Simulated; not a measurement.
**CHSi (sextet): correlated methods under varied settings**

What do other methods and options give for CHSi (sextet) at this geometry, and how long do they take?

Computed with an electronic-structure code, Gaussian basis. Level: the settings change from run to run.

18 further runs of the same task are left out: 6 that didn't finish, 12 set aside as unsound or not needed.

### Step 1. What is computed

The geometry is a PBE0/def2-TZVP stationary point (not a proven minimum) of the parent state, kept for this charge and spin.

3 atoms, charge 0, spin multiplicity 6.

Atoms are counted from 1 here; the program's logs count them from 0.

Bond lengths: Si1–C2 1.893 Å, C2–H3 1.096 Å. Angles: Si1–C2–H3 133.1°.

### Step 2. HF/6-31++G**

Contents of in.yaml:

```yaml
crystal:
  periodic: [false, false, false]
  atoms:
    - {symbol: Si, position_ang: [0.000000, 0.032553, 0.617233]}
    - {symbol: C, position_ang: [0.000000, -0.127023, -1.268554]}
    - {symbol: H, position_ang: [0.000000, 0.606549, -2.082531]}
basis:
  gaussian: {orbitals: "6-31++G**", point_charges: [{charge: -0.50, position_ang: [2.734, -0.838, -0.464]}]}
magnetization: {spin_polarized: true, initial_magnetization: 5}
hamiltonian: {xc: hf}
output: {orbitals: {seedname: orbitals}}
```

Started as:

```bash
dft run in.yaml --threads 1 --pin off --events-out ev --progress --plain --max-ram 2393MiB
```

The log of the run:

```text
Functional definition: HF
  name "HF"
  cite "Fock, Z. Phys. 61, 126 (1930) doi:10.1007/BF01340294"
  parent pbe
  exchange = exact_x
  correlation = 0
415 factors; integrals over basis functions are off by at most 1.4e-3 eV
mean field evaluation 1: about -8900.4433 eV, gradient 9.8e0 eV
mean field evaluation 2: about -8900.5001 eV, gradient 9.8e0 eV
mean field evaluation 4: about -8901.8759 eV, gradient 1.8e0 eV
mean field evaluation 8: about -8901.9808 eV, gradient 1.8e-1 eV
mean field -8901.98186610 eV, -327.1417995992 hartree, gradient 3.3e-5 eV, S^2 8.766986; 0 other end points of the search recorded, 0 dependent functions left out
reference -8901.98186610 eV, -327.1417995992 hartree; 13, 8 occupied and 35, 40 virtual orbitals, 415 factors
Total energy: -8901.98186610 eV, -327.1417995992 hartree
```

Wall time 0.21 s (1 thread of Intel Xeon 6975P-C, shared host).

From the report: ⟨S²⟩ of the determinant 8.767 (pure sextet: 8.75).

### Step 3. MRCISD+Q(5,6)/6-31G

Contents of in.yaml:

```yaml
crystal:
  periodic: [false, false, false]
  atoms:
    - {symbol: Si, position_ang: [0.000000, 0.032553, 0.617233]}
    - {symbol: C, position_ang: [0.000000, -0.127023, -1.268554]}
    - {symbol: H, position_ang: [0.000000, 0.606549, -2.082531]}
basis:
  gaussian: {orbitals: 6-31G}
magnetization: {spin_polarized: false, initial_magnetization: 5}
correlation: {method: fic_mrcisd_q, electrons: outside_noble_gas, active_space: {window: {electrons: 5, orbitals: 6}}}
```

The command is unchanged.

The log of the run, cut to the lines that bear on the results:

```text
Functional definition: HF
  name "HF"
  cite "Fock, Z. Phys. 61, 126 (1930) doi:10.1007/BF01340294"
  parent pbe
[...]
299 factors; integrals over basis functions are off by at most 2.7e-4 eV
[...]
mean field -8900.96757274 eV, -327.1045250057 hartree, gradient 2.0e-6 eV, S^2 8.750000; 0 other end points of the search recorded, 0 dependent functions left out
reference -8900.96757274 eV, -327.1045250057 hartree; 13, 8 occupied and 11, 16 virtual orbitals, 299 factors
state -8900.96757274 eV, -327.1045250057 hartree
contracted CI cycle   1: correlation 0.00000000 eV, 0.0000000000 hartree, residual 1.05e1 eV
contracted CI cycle   2: correlation -2.09004543 eV, -0.0768077529 hartree, residual 1.71e0 eV
contracted CI cycle   3: correlation -2.17194928 eV, -0.0798176638 hartree, residual 4.45e-1 eV
contracted CI cycle   4: correlation -2.17760219 eV, -0.0800254043 hartree, residual 1.32e-1 eV
contracted CI cycle   5: correlation -2.17819085 eV, -0.0800470373 hartree, residual 4.91e-2 eV
contracted CI cycle   6: correlation -2.17827308 eV, -0.0800500594 hartree, residual 1.77e-2 eV
contracted CI cycle   7: correlation -2.17828366 eV, -0.0800504481 hartree, residual 6.22e-3 eV
contracted CI cycle   8: correlation -2.17828475 eV, -0.0800504881 hartree, residual 1.96e-3 eV
contracted CI cycle   9: correlation -2.17828485 eV, -0.0800504919 hartree, residual 5.84e-4 eV
state -8900.96757274 eV, -327.1045250057 hartree; corrected -8903.26769470 eV, -327.1890529286 hartree
WARN: 1 active orbitals are nearly empty or full. The corrections depend on them more than the energy does, and are more stable in an active space without them
Total energy: -8903.26769470 eV, -327.1890529286 hartree
```

It took 0.57 s on 1 thread of Intel Xeon 6975P-C, shared host.

From the report: 4 determinants; active occupations 1.00, 1.00, 1.00, 1.00, 1.00, 0.00. The report marks this result as in doubt.

### Step 4. CASSCF(9,7)/6-31G

Contents of in.yaml:

```yaml
crystal:
  periodic: [false, false, false]
  atoms:
    - {symbol: Si, position_ang: [0.000000, 0.032553, 0.617233]}
    - {symbol: C, position_ang: [0.000000, -0.127023, -1.268554]}
    - {symbol: H, position_ang: [0.000000, 0.606549, -2.082531]}
basis:
  gaussian: {orbitals: 6-31G, point_charges: [{charge: -0.50, position_ang: [3.648, 0.354, 0.181]}]}
magnetization: {spin_polarized: false, initial_magnetization: 5}
correlation: {active_space: {window: {electrons: 9, orbitals: 7}}}
output: {forces: true}
```

Launched as before.

The log of the run, cut to the lines that bear on the results:

```text
Functional definition: HF
  name "HF"
  cite "Fock, Z. Phys. 61, 126 (1930) doi:10.1007/BF01340294"
  parent pbe
[...]
299 factors; integrals over basis functions are off by at most 2.7e-4 eV
[...]
mean field -8900.95276753 eV, -327.1039809244 hartree, gradient 1.6e-6 eV, S^2 8.750000; 0 other end points of the search recorded, 0 dependent functions left out
reference -8900.95276753 eV, -327.1039809244 hartree; 13, 8 occupied and 11, 16 virtual orbitals, 299 factors
state -8900.95738587 eV, -327.1041506453 hartree
[...]
Total energy: -8900.95738587 eV, -327.1041506453 hartree
Atom 0 at     0.000000     0.032553     0.617233 Å, force     0.031096     0.176926     1.483440 eV/Å
Atom 1 at     0.000000    -0.127023    -1.268554 Å, force    -0.083790     0.252382    -2.130307 eV/Å
Atom 2 at     0.000000     0.606549    -2.082531 Å, force     0.057893    -0.441624     0.645776 eV/Å
Dipole moment:     0.088243     0.141713     0.077611 e Å
```

Run time: 0.21 s. Hardware: 1 thread of Intel Xeon 6975P-C, shared host.

From the report: 21 determinants; active occupations 2.00, 2.00, 1.00, 1.00, 1.00, 1.00, 1.00.

### Step 5. NEVPT2(5,8)/6-31G

Contents of in.yaml:

```yaml
crystal:
  periodic: [false, false, false]
  atoms:
    - {symbol: Si, position_ang: [0.000000, 0.032553, 0.617233]}
    - {symbol: C, position_ang: [0.000000, -0.127023, -1.268554]}
    - {symbol: H, position_ang: [0.000000, 0.606549, -2.082531]}
basis:
  gaussian: {orbitals: 6-31G, fitting: {mean_field: def2-universal-jkfit}}
magnetization: {spin_polarized: false, initial_magnetization: 5}
correlation: {method: sc_nevpt2, electrons: all, active_space: {window: {electrons: 5, orbitals: 8}, states: [{multiplicity: 6, weights: [1, 1, 1]}], root: 1}}
```

The command is unchanged.

The log of the run, cut to the lines that bear on the results:

```text
Functional definition: HF
  name "HF"
  cite "Fock, Z. Phys. 61, 126 (1930) doi:10.1007/BF01340294"
  parent pbe
[...]
221 factors; integrals over basis functions are off by at most 4.6e-2 eV
[...]
mean field -8900.96608736 eV, -327.1044704189 hartree, gradient 4.5e-6 eV, S^2 8.750000; 0 other end points of the search recorded, 0 dependent functions left out
reference -8900.96608736 eV, -327.1044704189 hartree; 13, 8 occupied and 11, 16 virtual orbitals, 221 factors
state -8900.95890644 eV, -327.1042065249 hartree
state -8896.67955728 eV, -326.9469433442 hartree
state -8896.21130913 eV, -326.9297355420 hartree
state -8900.95890644 eV, -327.1042065249 hartree; corrected -8902.84579910 eV, -327.1735485514 hartree
state -8896.67955728 eV, -326.9469433442 hartree; corrected -8898.70996586 eV, -327.0215594831 hartree
state -8896.21130913 eV, -326.9297355420 hartree; corrected -8898.21343851 eV, -327.0033124394 hartree
Total energy: -8898.70996586 eV, -327.0215594831 hartree
```

Run time: 0.63 s. Hardware: 1 thread of Intel Xeon 6975P-C, shared host.

From the report: 31 determinants; active occupations (of the averaged states) 1.00, 1.00, 1.00, 0.67, 0.67, 0.67, 0.00, 0.00.

### Step 6. CCSD on ROHF/6-31G

Contents of in.yaml:

```yaml
crystal:
  periodic: [false, false, false]
  atoms:
    - {symbol: Si, position_ang: [0.000000, 0.032553, 0.617233]}
    - {symbol: C, position_ang: [0.000000, -0.127023, -1.268554]}
    - {symbol: H, position_ang: [0.000000, 0.606549, -2.082531]}
basis:
  gaussian: {orbitals: 6-31G}
magnetization: {spin_polarized: false, initial_magnetization: 5}
correlation: {method: ccsd, electrons: outside_noble_gas}
accuracy: high
```

Launched as before.

The log of the run, cut to the lines that bear on the results:

```text
Functional definition: HF
  name "HF"
  cite "Fock, Z. Phys. 61, 126 (1930) doi:10.1007/BF01340294"
  parent pbe
[...]
531 factors; integrals over basis functions are off by at most 3.4e-9 eV
[...]
mean field -8900.96769392 eV, -327.1045294588 hartree, gradient 2.3e-8 eV, S^2 8.750000; 0 other end points of the search recorded, 0 dependent functions left out
6 core orbitals not correlated: weight in the atoms' cores, before any rotation towards them, 1.000 or more for the frozen orbitals, at most 0.000 for the correlated occupied ones
reference -8900.96769392 eV, -327.1045294588 hartree; 7, 2 occupied and 11, 16 virtual orbitals, 531 factors
second order -1.66827457 eV of doubles, -0.05854520 eV of singles
cycle   1  -2.06573564 eV  change   -3.4e-1 eV  update   4.9e-2
[...]
cycle  23  -2.25271498 eV  change  -3.8e-11 eV  update  3.8e-10
Total energy: -8903.22040890 eV, -327.1873152075 hartree
```

Wall time 0.39 s (1 thread of Intel Xeon 6975P-C, shared host).

From the report: correlation -2.2527 eV; T1 0.019; largest double amplitude 0.04.

### Step 7. NEVPT4(SD)(7,7)/6-31G

in.yaml, as its differences from that of step 6:

```diff
@@ -9,3 +9,2 @@
 magnetization: {spin_polarized: false, initial_magnetization: 5}
-correlation: {method: ccsd, electrons: outside_noble_gas}
-accuracy: high
+correlation: {method: fic_nevpt4_sd, electrons: all, active_space: {window: {electrons: 7, orbitals: 7}}}
```

Launched as before.

The log of the run, cut to the lines that bear on the results:

```text
Functional definition: HF
  name "HF"
  cite "Fock, Z. Phys. 61, 126 (1930) doi:10.1007/BF01340294"
  parent pbe
[...]
299 factors; integrals over basis functions are off by at most 2.7e-4 eV
[...]
mean field -8900.96757274 eV, -327.1045250057 hartree, gradient 2.0e-6 eV, S^2 8.750000; 0 other end points of the search recorded, 0 dependent functions left out
reference -8900.96757274 eV, -327.1045250057 hartree; 13, 8 occupied and 11, 16 virtual orbitals, 299 factors
state -8901.47687444 eV, -327.1232414979 hartree
state -8901.47687444 eV, -327.1232414979 hartree; corrected -8903.29220854 eV, -327.1899537958 hartree
state -8901.47347289 eV, -327.1231164931 hartree
state -8901.47347289 eV, -327.1231164931 hartree; corrected -8903.31641549 eV, -327.1908433848 hartree
state -8901.47347289 eV, -327.1231164931 hartree; corrected -8903.31641549 eV, -327.1908433848 hartree
WARN: the results are in doubt because another end's mean lies 0.003 eV lower, and its corrected mean 0.024 eV higher
Total energy: -8903.31641549 eV, -327.1908433848 hartree
In doubt: another end's mean lies 0.003 eV lower, and its corrected mean 0.024 eV higher
```

It took 0.93 s on 1 thread of Intel Xeon 6975P-C, shared host.

From the report: 29 determinants; active occupations 1.97, 1.00, 1.00, 1.00, 1.00, 1.00, 0.03. The program marks this result as in doubt; its last lines say why.

### Step 8. The runs in one table

Where basis and cores are those of an earlier FCI/6-31G run (-8903.2640 eV), and the state is the same kind, the miss against it is given. † marks a result that the program doubts.

```csv
level,correlated,functions,energy (eV),from FCI (meV),time
HF/6-31++G** (beside a point charge),,48,-8901.9819,,0.21 s
"MRCISD+Q(5,6)/6-31G †",outside noble gas,24,-8903.2677,-3.7,0.57 s
"CASSCF(9,7)/6-31G (beside a point charge)",,24,-8900.9574,,0.21 s
"NEVPT2(5,8)/6-31G (excited root 1 of an average)",all,24,-8898.7100,,0.63 s
CCSD on ROHF/6-31G,outside noble gas,24,-8903.2204,43.5,0.39 s
"NEVPT4(SD)(7,7)/6-31G †",all,24,-8903.3164,,0.93 s
```

### Step 9. Results

| quantity | value |
| --- | --- |
| runs | 6 |
| quickest | HF/6-31++G** (beside a point charge), 0.21 s |
| slowest | NEVPT4(SD)(7,7)/6-31G †, 0.93 s |

Total energies in different bases, with other cores or another treatment of relativity can't be set against each other. NEVPT4(SD)(7,7)/6-31G † took 4 times as long as HF/6-31++G** (beside a point charge); the jobs differ in more than the method. Among the correlated runs with a miss given, it spans -4 to +44 meV.
